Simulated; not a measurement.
**Al₂O (triplet): wB97M-V, B2PLYP, RPA-PBE over vertical spin and charge gaps and displaced geometries, cc-pVDZ**

How well do these functionals follow the top wave-function level for Al₂O (triplet) over vertical spin and charge gaps and displaced geometries?

Method: cc-pVDZ, all electrons in the functionals, frozen cores in the correlation of double hybrids and RPA; program: unnamed code, Gaussian basis.

Plan: wB97M-V, B2PLYP, RPA-PBE, at charge 0, triplet; charge 0, singlet; charge 0, quintet; charge 1, doublet; charge 1, quartet; displaced geometry v1; displaced geometry v2.

40 further runs of the same task are left out: 12 for a known fault of the program, 14 that didn't finish, 14 set aside as unsound or not needed.

### Step 1. What is computed

The geometry is a PBE0/def2-TZVP stationary point (not a proven minimum).

3 atoms, charge 0, spin multiplicity 3.

Atoms are counted from 1 here; the program's logs count them from 0.

Bond lengths: Al1–O2 1.699 Å, O2–Al3 1.699 Å. Angles: Al1–O2–Al3 180.0°.

No dispersion term is added; wB97M-V holds VV10 nonlocal correlation.

The geometry shown and the zero of energy belong to the point charge 0, triplet. The yardstick, RCCSDT(Q), and other wave-function levels (R restricted, U unrestricted, valence and pair active spaces) come from earlier runs.

### Step 2. wB97M-V, charge 0, triplet

Contents of in.yaml:

```yaml
crystal:
  periodic: [false, false, false]
  atoms:
    - {symbol: Al, position_ang: [0.000000, 0.000000, 1.699100]}
    - {symbol: O, position_ang: [0.000000, 0.000000, 0.000000]}
    - {symbol: Al, position_ang: [0.000000, 0.000000, -1.699100]}
basis:
  gaussian: {orbitals: cc-pVDZ}
magnetization: {spin_polarized: true, initial_magnetization: 2}
hamiltonian: {xc: {name: wB97M-V}}
output: {forces: true, orbitals: {seedname: orbitals}}
```

Started as:

```console
dft run in.yaml --threads 1 --pin off --events-out ev --progress --plain --max-ram 2393MiB
```

Log, cut to the lines that bear on the results:

```text
Functional definition: wB97M-V
  name "wB97M-V"
  cite "Mardirossian & Head-Gordon, J. Chem. Phys. 144, 214110 (2016) doi:10.1063/1.4952647"
  cite "Becke, J. Chem. Phys. 107, 8554 (1997) doi:10.1063/1.475007"
  cite "Vydrov & Van Voorhis, J. Chem. Phys. 133, 244103 (2010) doi:10.1063/1.3521275"
  # Of w^i u^j: cxij and so on, Table III.
[...]
  gx(w, u) = 1 - cx + cx01*u + cx10*w
  gss(w, u) = css00 + css04*u^4 + css10*w + css20*w^2 + css43*w^4*u^3
  gos(w, u) = cos00 + cos10*w + (cos20 + cos21*u)*w^2 + (cos60 + cos61*u)*w^6
[...]
      + integral(e_c_pw_mod_opposite_spin*gos(b97_w_opposite, b97_u_opposite)) + vv10(b, c)
491 factors; integrals over basis functions are off by at most 5.1e-4 eV
155 factors; integrals over basis functions are off by at most 1.9e-5 eV
[...]
mean field -15238.52176281 eV, -560.0053457421 hartree, gradient 1.2e-5 eV, S^2 2.001358; 2 other end points of the search recorded, 0 dependent functions left out
[...]
reference -15238.52179550 eV, -560.0053469436 hartree; 18, 16 occupied and 32, 34 virtual orbitals, 491 factors
WARN: the results are in doubt because the forces break the atoms' symmetry
Total energy: -15238.52179550 eV, -560.0053469436 hartree
Atom 0 at     0.000000     0.000000     1.699100 Å, force    -0.000000    -0.000000     1.047211 eV/Å
Atom 1 at     0.000000     0.000000     0.000000 Å, force     0.000000    -0.000000     0.179054 eV/Å
Atom 2 at     0.000000     0.000000    -1.699100 Å, force     0.000000     0.000000    -1.226265 eV/Å
Dipole moment:     0.000000    -0.000000    -0.047245 e Å
In doubt: the forces break the atoms' symmetry
```

Wall time 22 s (1 thread of Arm Neoverse V1, shared host).

From the report: ⟨S²⟩ of the determinant 2.001 (pure triplet: 2.00). Mind the lines of doubt at the end of the log.

### Step 3. wB97M-V, charge 0, singlet

in.yaml: that of step 2 with these lines changed.

```diff
@@ -8,3 +8,2 @@
   gaussian: {orbitals: cc-pVDZ}
-magnetization: {spin_polarized: true, initial_magnetization: 2}
 hamiltonian: {xc: {name: wB97M-V}}
```

The command is unchanged.

Log, cut to the lines that bear on the results:

```text
Functional definition: wB97M-V
  name "wB97M-V"
  cite "Mardirossian & Head-Gordon, J. Chem. Phys. 144, 214110 (2016) doi:10.1063/1.4952647"
  cite "Becke, J. Chem. Phys. 107, 8554 (1997) doi:10.1063/1.475007"
  cite "Vydrov & Van Voorhis, J. Chem. Phys. 133, 244103 (2010) doi:10.1063/1.3521275"
  # Of w^i u^j: cxij and so on, Table III.
[...]
  gx(w, u) = 1 - cx + cx01*u + cx10*w
  gss(w, u) = css00 + css04*u^4 + css10*w + css20*w^2 + css43*w^4*u^3
  gos(w, u) = cos00 + cos10*w + (cos20 + cos21*u)*w^2 + (cos60 + cos61*u)*w^6
[...]
      + integral(e_c_pw_mod_opposite_spin*gos(b97_w_opposite, b97_u_opposite)) + vv10(b, c)
491 factors; integrals over basis functions are off by at most 5.1e-4 eV
155 factors; integrals over basis functions are off by at most 1.9e-5 eV
[...]
mean field -15242.02164957 eV, -560.1339642084 hartree, gradient 8.4e-6 eV, S^2 0.000000; 0 other end points of the search recorded, 0 dependent functions left out
[...]
reference -15242.02168514 eV, -560.1339655154 hartree; 17, 17 occupied and 33, 33 virtual orbitals, 491 factors
Total energy: -15242.02168514 eV, -560.1339655154 hartree
Atom 0 at     0.000000     0.000000     1.699100 Å, force    -0.000000    -0.000000     1.278346 eV/Å
Atom 1 at     0.000000     0.000000     0.000000 Å, force     0.000000    -0.000000    -0.000000 eV/Å
Atom 2 at     0.000000     0.000000    -1.699100 Å, force     0.000000     0.000000    -1.278346 eV/Å
Dipole moment:     0.000000    -0.000000     0.000000 e Å
```

It took 6.5 s on 1 thread of Arm Neoverse V1, shared host.

From charge 0, triplet: -3.500 eV.

### Step 4. wB97M-V, charge 0, quintet

in.yaml: that of step 3 with these lines changed.

```diff
@@ -8,2 +8,3 @@
   gaussian: {orbitals: cc-pVDZ}
+magnetization: {spin_polarized: true, initial_magnetization: 4}
 hamiltonian: {xc: {name: wB97M-V}}
```

Launched as before.

Log, cut to the lines that bear on the results:

```text
Functional definition: wB97M-V
  name "wB97M-V"
  cite "Mardirossian & Head-Gordon, J. Chem. Phys. 144, 214110 (2016) doi:10.1063/1.4952647"
  cite "Becke, J. Chem. Phys. 107, 8554 (1997) doi:10.1063/1.475007"
  cite "Vydrov & Van Voorhis, J. Chem. Phys. 133, 244103 (2010) doi:10.1063/1.3521275"
  # Of w^i u^j: cxij and so on, Table III.
[...]
  gx(w, u) = 1 - cx + cx01*u + cx10*w
  gss(w, u) = css00 + css04*u^4 + css10*w + css20*w^2 + css43*w^4*u^3
  gos(w, u) = cos00 + cos10*w + (cos20 + cos21*u)*w^2 + (cos60 + cos61*u)*w^6
[...]
      + integral(e_c_pw_mod_opposite_spin*gos(b97_w_opposite, b97_u_opposite)) + vv10(b, c)
491 factors; integrals over basis functions are off by at most 5.1e-4 eV
155 factors; integrals over basis functions are off by at most 1.9e-5 eV
[...]
mean field -15234.87477877 eV, -559.8713215508 hartree, gradient 1.1e-5 eV, S^2 6.002789; 5 other end points of the search recorded, 0 dependent functions left out
[...]
reference -15234.87480866 eV, -559.8713226492 hartree; 19, 15 occupied and 31, 35 virtual orbitals, 491 factors
Total energy: -15234.87480866 eV, -559.8713226492 hartree
Atom 0 at     0.000000     0.000000     1.699100 Å, force    -0.000000    -0.000000     0.739252 eV/Å
Atom 1 at     0.000000     0.000000     0.000000 Å, force     0.000000    -0.000000     0.000001 eV/Å
Atom 2 at     0.000000     0.000000    -1.699100 Å, force     0.000000     0.000000    -0.739253 eV/Å
Dipole moment:     0.000000    -0.000000    -0.000000 e Å
```

Run time: 27 s. Hardware: 1 thread of Arm Neoverse V1, shared host.

From the report: ⟨S²⟩ of the determinant 6.003 (pure quintet: 6.00).

From charge 0, triplet: +3.647 eV.

### Step 5. wB97M-V, charge 1, doublet

in.yaml: that of step 4 with these lines changed.

```diff
@@ -8,3 +8,4 @@
   gaussian: {orbitals: cc-pVDZ}
-magnetization: {spin_polarized: true, initial_magnetization: 4}
+total_charge: 1
+magnetization: {spin_polarized: true, initial_magnetization: 1}
 hamiltonian: {xc: {name: wB97M-V}}
```

The command is unchanged.

Log, cut to the lines that bear on the results:

```text
Functional definition: wB97M-V
  name "wB97M-V"
  cite "Mardirossian & Head-Gordon, J. Chem. Phys. 144, 214110 (2016) doi:10.1063/1.4952647"
  cite "Becke, J. Chem. Phys. 107, 8554 (1997) doi:10.1063/1.475007"
  cite "Vydrov & Van Voorhis, J. Chem. Phys. 133, 244103 (2010) doi:10.1063/1.3521275"
  # Of w^i u^j: cxij and so on, Table III.
[...]
  gx(w, u) = 1 - cx + cx01*u + cx10*w
  gss(w, u) = css00 + css04*u^4 + css10*w + css20*w^2 + css43*w^4*u^3
  gos(w, u) = cos00 + cos10*w + (cos20 + cos21*u)*w^2 + (cos60 + cos61*u)*w^6
[...]
      + integral(e_c_pw_mod_opposite_spin*gos(b97_w_opposite, b97_u_opposite)) + vv10(b, c)
491 factors; integrals over basis functions are off by at most 5.1e-4 eV
155 factors; integrals over basis functions are off by at most 1.9e-5 eV
[...]
mean field -15233.80979149 eV, -559.8321839901 hartree, gradient 7.2e-6 eV, S^2 0.760074; 1 other end points of the search recorded, 0 dependent functions left out
[...]
reference -15233.80983016 eV, -559.8321854111 hartree; 17, 16 occupied and 33, 34 virtual orbitals, 491 factors
Total energy: -15233.80983016 eV, -559.8321854111 hartree
Atom 0 at     0.000000     0.000000     1.699100 Å, force    -0.000000    -0.000000     1.158321 eV/Å
Atom 1 at     0.000000     0.000000     0.000000 Å, force     0.000000    -0.000000     0.000000 eV/Å
Atom 2 at     0.000000     0.000000    -1.699100 Å, force     0.000000     0.000000    -1.158321 eV/Å
Dipole moment:     0.000000    -0.000000     0.000000 e Å
```

Wall time 11 s (1 thread of Arm Neoverse V1, shared host).

From the report: ⟨S²⟩ of the determinant 0.760 (pure doublet: 0.75).

From charge 0, triplet: +4.712 eV.

### Step 6. wB97M-V, charge 1, quartet

in.yaml: that of step 5 with these lines changed.

```diff
@@ -9,3 +9,3 @@
 total_charge: 1
-magnetization: {spin_polarized: true, initial_magnetization: 1}
+magnetization: {spin_polarized: true, initial_magnetization: 3}
 hamiltonian: {xc: {name: wB97M-V}}
```

Launched as before.

Log, cut to the lines that bear on the results:

```text
Functional definition: wB97M-V
  name "wB97M-V"
  cite "Mardirossian & Head-Gordon, J. Chem. Phys. 144, 214110 (2016) doi:10.1063/1.4952647"
  cite "Becke, J. Chem. Phys. 107, 8554 (1997) doi:10.1063/1.475007"
  cite "Vydrov & Van Voorhis, J. Chem. Phys. 133, 244103 (2010) doi:10.1063/1.3521275"
  # Of w^i u^j: cxij and so on, Table III.
[...]
  gx(w, u) = 1 - cx + cx01*u + cx10*w
  gss(w, u) = css00 + css04*u^4 + css10*w + css20*w^2 + css43*w^4*u^3
  gos(w, u) = cos00 + cos10*w + (cos20 + cos21*u)*w^2 + (cos60 + cos61*u)*w^6
[...]
      + integral(e_c_pw_mod_opposite_spin*gos(b97_w_opposite, b97_u_opposite)) + vv10(b, c)
491 factors; integrals over basis functions are off by at most 5.1e-4 eV
155 factors; integrals over basis functions are off by at most 1.9e-5 eV
[...]
mean field -15229.90687588 eV, -559.6887544870 hartree, gradient 1.4e-5 eV, S^2 3.757051; 4 other end points of the search recorded, 0 dependent functions left out
[...]
reference -15229.90690981 eV, -559.6887557338 hartree; 18, 15 occupied and 32, 35 virtual orbitals, 491 factors
Total energy: -15229.90690981 eV, -559.6887557338 hartree
Atom 0 at     0.000000     0.000000     1.699100 Å, force     0.000000    -0.000000     0.398604 eV/Å
Atom 1 at     0.000000     0.000000     0.000000 Å, force     0.000000    -0.000000     0.000000 eV/Å
Atom 2 at     0.000000     0.000000    -1.699100 Å, force     0.000000     0.000000    -0.398604 eV/Å
Dipole moment:     0.000000    -0.000000     0.000000 e Å
```

Run time: 23 s. Hardware: 1 thread of Arm Neoverse V1, shared host.

From the report: ⟨S²⟩ of the determinant 3.757 (pure quartet: 3.75).

From charge 0, triplet: +8.615 eV.

### Step 7. wB97M-V, displaced geometry v1

Contents of in.yaml:

```yaml
crystal:
  periodic: [false, false, false]
  atoms:
    - {symbol: Al, position_ang: [-0.015433, -0.009008, 1.720740]}
    - {symbol: O, position_ang: [-0.016266, -0.025151, 0.010487]}
    - {symbol: Al, position_ang: [0.031698, 0.034159, -1.731227]}
basis:
  gaussian: {orbitals: cc-pVDZ}
magnetization: {spin_polarized: true, initial_magnetization: 2}
hamiltonian: {xc: {name: wB97M-V}}
output: {forces: true, orbitals: {seedname: orbitals}}
```

Same command.

Log, cut to the lines that bear on the results:

```text
Functional definition: wB97M-V
  name "wB97M-V"
  cite "Mardirossian & Head-Gordon, J. Chem. Phys. 144, 214110 (2016) doi:10.1063/1.4952647"
  cite "Becke, J. Chem. Phys. 107, 8554 (1997) doi:10.1063/1.475007"
  cite "Vydrov & Van Voorhis, J. Chem. Phys. 133, 244103 (2010) doi:10.1063/1.3521275"
  # Of w^i u^j: cxij and so on, Table III.
[...]
  gx(w, u) = 1 - cx + cx01*u + cx10*w
  gss(w, u) = css00 + css04*u^4 + css10*w + css20*w^2 + css43*w^4*u^3
  gos(w, u) = cos00 + cos10*w + (cos20 + cos21*u)*w^2 + (cos60 + cos61*u)*w^6
[...]
      + integral(e_c_pw_mod_opposite_spin*gos(b97_w_opposite, b97_u_opposite)) + vv10(b, c)
491 factors; integrals over basis functions are off by at most 5.5e-4 eV
155 factors; integrals over basis functions are off by at most 1.9e-5 eV
[...]
mean field -15238.55865650 eV, -560.0067015602 hartree, gradient 1.8e-10 eV, S^2 2.001562; 1 other end points of the search recorded, 0 dependent functions left out
[...]
reference -15238.55868939 eV, -560.0067027688 hartree; 18, 16 occupied and 32, 34 virtual orbitals, 491 factors
Total energy: -15238.55868939 eV, -560.0067027688 hartree
Atom 0 at    -0.015433    -0.009008     1.720740 Å, force    -0.003880    -0.000292     0.659842 eV/Å
Atom 1 at    -0.016266    -0.025151     0.010487 Å, force     0.006124     0.004367    -0.591485 eV/Å
Atom 2 at     0.031698     0.034159    -1.731227 Å, force    -0.002243    -0.004075    -0.068357 eV/Å
Dipole moment:     0.008547     0.012745    -0.059791 e Å
```

Wall time 86 s (1 thread of Arm Neoverse V1, shared host); peak memory 0.25 GiB.

From the report: ⟨S²⟩ of the determinant 2.002 (pure triplet: 2.00).

From charge 0, triplet: -0.037 eV.

### Step 8. wB97M-V, displaced geometry v2

Contents of in.yaml:

```yaml
crystal:
  periodic: [false, false, false]
  atoms:
    - {symbol: Al, position_ang: [0.084376, 0.005225, 1.694098]}
    - {symbol: O, position_ang: [-0.080498, 0.013599, 0.006591]}
    - {symbol: Al, position_ang: [-0.003878, -0.018825, -1.700689]}
basis:
  gaussian: {orbitals: cc-pVDZ}
magnetization: {spin_polarized: true, initial_magnetization: 2}
hamiltonian: {xc: {name: wB97M-V}}
output: {orbitals: {seedname: orbitals}}
```

Launched as before.

Log, cut to the lines that bear on the results:

```text
Functional definition: wB97M-V
  name "wB97M-V"
  cite "Mardirossian & Head-Gordon, J. Chem. Phys. 144, 214110 (2016) doi:10.1063/1.4952647"
  cite "Becke, J. Chem. Phys. 107, 8554 (1997) doi:10.1063/1.475007"
  cite "Vydrov & Van Voorhis, J. Chem. Phys. 133, 244103 (2010) doi:10.1063/1.3521275"
  # Of w^i u^j: cxij and so on, Table III.
[...]
  gx(w, u) = 1 - cx + cx01*u + cx10*w
  gss(w, u) = css00 + css04*u^4 + css10*w + css20*w^2 + css43*w^4*u^3
  gos(w, u) = cos00 + cos10*w + (cos20 + cos21*u)*w^2 + (cos60 + cos61*u)*w^6
[...]
      + integral(e_c_pw_mod_opposite_spin*gos(b97_w_opposite, b97_u_opposite)) + vv10(b, c)
491 factors; integrals over basis functions are off by at most 5.1e-4 eV
155 factors; integrals over basis functions are off by at most 1.9e-5 eV
[...]
mean field -15238.52573487 eV, -560.0054917129 hartree, gradient 5.9e-6 eV, S^2 2.001411; 1 other end points of the search recorded, 0 dependent functions left out
reference -15238.52576768 eV, -560.0054929185 hartree; 18, 16 occupied and 32, 34 virtual orbitals, 491 factors
Total energy: -15238.52576768 eV, -560.0054929185 hartree
```

It took 38 s on 1 thread of Arm Neoverse V1, shared host.

From the report: ⟨S²⟩ of the determinant 2.001 (pure triplet: 2.00).

From charge 0, triplet: -0.004 eV.

### Step 9. B2PLYP, charge 0, triplet

Contents of in.yaml:

```yaml
crystal:
  periodic: [false, false, false]
  atoms:
    - {symbol: Al, position_ang: [0.000000, 0.000000, 1.699100]}
    - {symbol: O, position_ang: [0.000000, 0.000000, 0.000000]}
    - {symbol: Al, position_ang: [0.000000, 0.000000, -1.699100]}
basis:
  gaussian: {orbitals: cc-pVDZ}
magnetization: {spin_polarized: true, initial_magnetization: 2}
hamiltonian: {xc: {name: B2PLYP}}
correlation: {electrons: outside_noble_gas}
```

Same command.

Log, cut to the lines that bear on the results:

```text
Functional definition: B2PLYP
  name "B2PLYP"
  cite "Grimme, J. Chem. Phys. 124, 034108 (2006) doi:10.1063/1.2148954"
  cite "Becke, Phys. Rev. A 38, 3098 (1988) doi:10.1103/PhysRevA.38.3098"
  cite "Lee, Yang & Parr, Phys. Rev. B 37, 785 (1988) doi:10.1103/PhysRevB.37.785"
[...]
491 factors; integrals over basis functions are off by at most 5.1e-4 eV
[...]
mean field -15229.49305662 eV, -559.6735469097 hartree, gradient 2.3e-6 eV, S^2 2.002299; 3 other end points of the search recorded, 0 dependent functions left out
11 core orbitals not correlated: weight in the atoms' cores, before any rotation towards them, 1.000 or more for the frozen orbitals, at most 0.000 for the correlated occupied ones
reference -15229.49317855 eV, -559.6735513906 hartree; 7, 5 occupied and 32, 34 virtual orbitals, 491 factors
second order -8.71943080 eV of doubles, -0.00000000 eV of singles
Total energy: -15231.84742487 eV, -559.7600683470 hartree
```

Run time: 9.5 s. Hardware: 1 thread of Arm Neoverse V1, shared host.

From the report: ⟨S²⟩ of the determinant 2.002 (pure triplet: 2.00).

### Step 10. B2PLYP, charge 0, singlet

in.yaml: that of step 9 with these lines changed.

```diff
@@ -8,3 +8,2 @@
   gaussian: {orbitals: cc-pVDZ}
-magnetization: {spin_polarized: true, initial_magnetization: 2}
 hamiltonian: {xc: {name: B2PLYP}}
```

Launched as before.

Log, cut to the lines that bear on the results:

```text
Functional definition: B2PLYP
  name "B2PLYP"
  cite "Grimme, J. Chem. Phys. 124, 034108 (2006) doi:10.1063/1.2148954"
  cite "Becke, Phys. Rev. A 38, 3098 (1988) doi:10.1103/PhysRevA.38.3098"
  cite "Lee, Yang & Parr, Phys. Rev. B 37, 785 (1988) doi:10.1103/PhysRevB.37.785"
[...]
491 factors; integrals over basis functions are off by at most 5.1e-4 eV
[...]
mean field -15232.42730671 eV, -559.7813786115 hartree, gradient 2.2e-6 eV, S^2 0.000000; 0 other end points of the search recorded, 0 dependent functions left out
11 core orbitals not correlated: weight in the atoms' cores, before any rotation towards them, 1.000 or more for the frozen orbitals, at most 0.000 for the correlated occupied ones
reference -15232.42743092 eV, -559.7813831763 hartree; 6, 6 occupied and 33, 33 virtual orbitals, 491 factors
second order -9.39618999 eV of doubles, -0.00000000 eV of singles
Total energy: -15234.96440222 eV, -559.8746151518 hartree
```

Run time: 1.7 s. Hardware: 1 thread of Arm Neoverse V1, shared host.

From charge 0, triplet: -3.117 eV.

### Step 11. B2PLYP, charge 0, quintet

in.yaml: that of step 10 with these lines changed.

```diff
@@ -8,2 +8,3 @@
   gaussian: {orbitals: cc-pVDZ}
+magnetization: {spin_polarized: true, initial_magnetization: 4}
 hamiltonian: {xc: {name: B2PLYP}}
```

The command is unchanged.

Log, cut to the lines that bear on the results:

```text
Functional definition: B2PLYP
  name "B2PLYP"
  cite "Grimme, J. Chem. Phys. 124, 034108 (2006) doi:10.1063/1.2148954"
  cite "Becke, Phys. Rev. A 38, 3098 (1988) doi:10.1103/PhysRevA.38.3098"
  cite "Lee, Yang & Parr, Phys. Rev. B 37, 785 (1988) doi:10.1103/PhysRevB.37.785"
[...]
491 factors; integrals over basis functions are off by at most 5.1e-4 eV
[...]
mean field -15226.44284258 eV, -559.5614536112 hartree, gradient 2.0e-6 eV, S^2 6.002634; 6 other end points of the search recorded, 0 dependent functions left out
11 core orbitals not correlated: weight in the atoms' cores, before any rotation towards them, 1.000 or more for the frozen orbitals, at most 0.000 for the correlated occupied ones
reference -15226.44295919 eV, -559.5614578966 hartree; 8, 4 occupied and 31, 35 virtual orbitals, 491 factors
second order -7.92537909 eV of doubles, -0.00000000 eV of singles
Total energy: -15228.58281155 eV, -559.6400960201 hartree
```

Run time: 12 s. Hardware: 1 thread of Arm Neoverse V1, shared host.

From the report: ⟨S²⟩ of the determinant 6.003 (pure quintet: 6.00).

From charge 0, triplet: +3.265 eV.

### Step 12. B2PLYP, charge 1, doublet

in.yaml: that of step 11 with these lines changed.

```diff
@@ -8,3 +8,4 @@
   gaussian: {orbitals: cc-pVDZ}
-magnetization: {spin_polarized: true, initial_magnetization: 4}
+total_charge: 1
+magnetization: {spin_polarized: true, initial_magnetization: 1}
 hamiltonian: {xc: {name: B2PLYP}}
```

Same command.

Log, cut to the lines that bear on the results:

```text
Functional definition: B2PLYP
  name "B2PLYP"
  cite "Grimme, J. Chem. Phys. 124, 034108 (2006) doi:10.1063/1.2148954"
  cite "Becke, Phys. Rev. A 38, 3098 (1988) doi:10.1103/PhysRevA.38.3098"
  cite "Lee, Yang & Parr, Phys. Rev. B 37, 785 (1988) doi:10.1103/PhysRevB.37.785"
[...]
491 factors; integrals over basis functions are off by at most 5.1e-4 eV
[...]
mean field -15224.59995074 eV, -559.4937285851 hartree, gradient 3.3e-6 eV, S^2 0.768071; 2 other end points of the search recorded, 0 dependent functions left out
11 core orbitals not correlated: weight in the atoms' cores, before any rotation towards them, 1.000 or more for the frozen orbitals, at most 0.000 for the correlated occupied ones
reference -15224.60007696 eV, -559.4937332238 hartree; 6, 5 occupied and 33, 34 virtual orbitals, 491 factors
second order -8.93750542 eV of doubles, -0.00000000 eV of singles
Total energy: -15227.01320343 eV, -559.5824139857 hartree
```

Wall time 3.2 s (1 thread of Arm Neoverse V1, shared host).

From the report: ⟨S²⟩ of the determinant 0.768 (pure doublet: 0.75).

From charge 0, triplet: +4.834 eV.

(Continued in part 2 of 2.)
